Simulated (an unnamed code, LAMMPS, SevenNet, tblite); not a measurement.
# Cohesive energy of rock-salt RbCl: levels of theory against measurement

Reference value: 3.32 eV/atom (measured, zero-point energy (Debye) added; as tabulated in Doll and Stoll (1998), arXiv:cond-mat/9801031).

Task: What do EIM, IPEA1-xTB, SevenNet-l3i5, LDA, BLYP, PBE, PBEsol, revPBE, RPBE, PBEsol-D3(BJ), PBE0, Hartree–Fock give, and how far is each from the reference?

Result: 
```json
[
 {"level (code)": "EIM (LAMMPS)", "value (eV/atom)": "3.29", "cell (Å³/atom)": "35.41", "error (eV/atom)": "-0.03"},
 {"level (code)": "IPEA1-xTB (tblite)", "value (eV/atom)": "4.86", "cell (Å³/atom)": "28.51", "error (eV/atom)": "+1.54"},
 {"level (code)": "SevenNet-l3i5", "value (eV/atom)": "2.54", "cell (Å³/atom)": "37.38", "error (eV/atom)": "-0.78"},
 {"level (code)": "LDA (unnamed code)", "value (eV/atom)": "3.47", "cell (Å³/atom)": "32.42", "error (eV/atom)": "+0.15"},
 {"level (code)": "BLYP (unnamed code)", "value (eV/atom)": "2.91", "cell (Å³/atom)": "39.47", "error (eV/atom)": "-0.41"},
 {"level (code)": "PBE (unnamed code)", "value (eV/atom)": "3.09", "cell (Å³/atom)": "37.58", "error (eV/atom)": "-0.23"},
 {"level (code)": "PBEsol (unnamed code)", "value (eV/atom)": "3.21", "cell (Å³/atom)": "35.02", "error (eV/atom)": "-0.11"},
 {"level (code)": "revPBE (unnamed code)", "value (eV/atom)": "2.93", "cell (Å³/atom)": "40.72", "error (eV/atom)": "-0.39"},
 {"level (code)": "RPBE (unnamed code)", "value (eV/atom)": "2.95", "cell (Å³/atom)": "41.34", "error (eV/atom)": "-0.37"},
 {"level (code)": "PBEsol-D3(BJ) (unnamed code)", "value (eV/atom)": "3.40", "cell (Å³/atom)": "33.14", "error (eV/atom)": "+0.08"},
 {"level (code)": "PBE0 (unnamed code)", "value (eV/atom)": "3.10", "cell (Å³/atom)": "36.85", "error (eV/atom)": "-0.22"},
 {"level (code)": "Hartree–Fock (unnamed code)", "value (eV/atom)": "2.55", "cell (Å³/atom)": "40.73", "error (eV/atom)": "-0.77"}
]
```

Leaving aside IPEA1-xTB (doubt noted below), SevenNet-l3i5 (doubt noted below): Once the reference is moved by up to 0.03 eV/atom (a margin picked here for doubts on the reference and the settings) and values within 0.03 eV/atom count as equal, the nearest can be EIM (-0.03 eV/atom) or PBEsol-D3(BJ) (+0.08 eV/atom). Among them Hartree–Fock (-0.77 eV/atom) misses by most. Within 0.3 eV/atom: EIM, LDA, PBE, PBEsol, PBEsol-D3(BJ), PBE0.

Free atoms are spin-polarised, in the lowest state found; at levels without +SOC their spin–orbit coupling is left out.  IPEA1-xTB: the free atoms are run in the same model without spin. IPEA1-xTB: this parameter set was refitted to ionisation energies, not structures. IPEA1-xTB: the run uses a supercell at the zone centre in place of a k mesh. SevenNet-l3i5: free atoms can lie outside what these potentials were trained on. BLYP, revPBE, RPBE, Hartree–Fock: the cell is over a tenth larger than the published one: the level's own overestimate, in the same rock-salt phase. Each level is taken at its own relaxed cell. Cutoffs and k meshes differ between the levels. The unnamed code's density-functional and Hartree–Fock values are scalar-relativistic unless marked +SOC, with PAW data made under PBE.

Empirical potentials (EIM) are fitted to chosen data: where that held the value shown, agreement is built in, and what lay outside the fit can be far off. Machine-learned potentials (SevenNet-l3i5) are trained on DFT data: a solid inside that data is no test of them.

Differences are worked out from the printed values.

The unnamed code is a first-principles code.
